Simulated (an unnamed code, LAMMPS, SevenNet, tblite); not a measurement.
Equilibrium lattice constant a of zinc-blende HgTe: levels of theory against measurement

Reference value: 6.46 Å (measured, room temperature, no zero-point or thermal correction; as tabulated in Cava et al. (2013), arXiv:1302.1059).

```
level (code)                               value (Å)  difference (%)
-----------------------------------------  ---------  --------------
Stillinger–Weber CdTeZnSeHgS0.sw (LAMMPS)      6.460            0.00
GFN2-xTB (tblite)                              7.109           +10.0
SevenNet-l3i5 (SevenNet)                       6.660           +3.10
LDA (unnamed code)                                   6.435           -0.39
PBE (unnamed code)                                   6.650           +2.94
PBEsol (unnamed code)                                6.509           +0.76
PBE-D3(BJ) (unnamed code)                            6.546           +1.33
r²SCAN (unnamed code)                                6.573           +1.75
r²SCAN+SOC (unnamed code)                            6.550           +1.39
r²SCAN-D4 (unnamed code)                             6.544           +1.30
HSE06 (unnamed code)                                 6.564           +1.61
PBE0 (unnamed code)                                  6.558           +1.52
```

Leaving aside Stillinger–Weber CdTeZnSeHgS0.sw, which can be fitted to such values or carry a doubt: The reference is not for a static lattice or low temperature, so close values are not ranked against it. Off by more than 1.25 % (a bound picked here): GFN2-xTB (+10.0 %), SevenNet-l3i5 (+3.10 %), PBE (+2.94 %), PBE-D3(BJ) (+1.33 %), r²SCAN (+1.75 %), r²SCAN+SOC (+1.39 %), r²SCAN-D4 (+1.30 %), HSE06 (+1.61 %), PBE0 (+1.52 %).

The reference has no zero-point or thermal correction, while the calculations are for a static lattice, so the differences are not the levels' errors alone. A static lattice is as a rule a little smaller than the measured one.  Density-functional levels without +SOC have no spin–orbit coupling. Stillinger–Weber CdTeZnSeHgS0.sw: the potential file covers more elements than this solid holds. GFN2-xTB: the cell moved over 20 % in volume from its start. GFN2-xTB: the method was fitted mainly to molecules. GFN2-xTB: the run uses a supercell at the zone centre in place of a k mesh. Cutoffs and k meshes differ between the levels. The unnamed code's density-functional and Hartree–Fock values are scalar-relativistic unless marked +SOC, with PAW data made under PBE.

Empirical potentials (Stillinger–Weber CdTeZnSeHgS0.sw) are fitted to chosen data, which need not cover the solid at hand: agreement can be built in, and what lay outside the fit can be far off. Machine-learned potentials (SevenNet-l3i5) are trained on DFT data, which may include these solids.

Differences are worked out from the printed values.

The unnamed code is a first-principles code.
